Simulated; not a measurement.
BaO (rock salt, Fm-3m), the unnamed program at the PBE level (PAW), all energies at zero smearing, with the estimated change up to a 700 eV cutoff added, with one set of potentials and settings (totals compare only within such a set). Cell of 2 atoms (1 Ba, 1 O): -6519.552 eV.

| element | reference phase | E (eV/atom) |
|---|---|---|
| Ba | Im-3m, 1 atoms in the cell | -5949.5401 |
| O | C2/m, 4 atoms in the cell, spin-polarised | -565.0000 |

Formation energy per atom, worked out: (-6519.552 − 1×(-5949.5401) − 1×(-565.0000))/2 = -2.506 eV/atom (-242 kJ per mol of atoms), at 0 K, without zero-point energy or fitted corrections.

Measured, for comparison: ΔH_f (eV/atom) -2.84 [room temperature; 298 K; as given in arXiv:1811.08952] against -2.51. The calculation is for a static lattice.

Symmetry was held in the PBE relaxation. The references are the lowest solids computed at this level, not always the standard phases (solids in place of the gases). Spin–orbit coupling is left out wherever it is not named.

Potentials: the later of the program's two PAW sets.
